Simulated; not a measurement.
Zinc-blende ZnSe, treated with PBEsol (plane waves, PAW).

Total energies, extrapolated to zero smearing (they compare only within this program, potentials and cutoff; free atoms with spin allowed, lowest state found):

```csv
system,energy (eV/atom)
"zinc-blende ZnSe, relaxed",-4353.2289
free Zn atom,-3279.3240
free Se atom,-5421.2008
```

Q: Work out the cohesive energy per atom.

A: E_coh = [1 × (-3279.3240) + 1 × (-5421.2008)]/2 − (-4353.2289) = 2.97 eV/atom. The reference value is 2.67 eV/atom (measured, zero-point energy (9/8 kB θD) added and atomic spin-orbit splittings removed, spin-orbit-averaged atoms; as tabulated in Albrecht et al. (1997), arXiv:cond-mat/9706128), a difference of +0.30 eV/atom.

The PAW data were made under PBE.
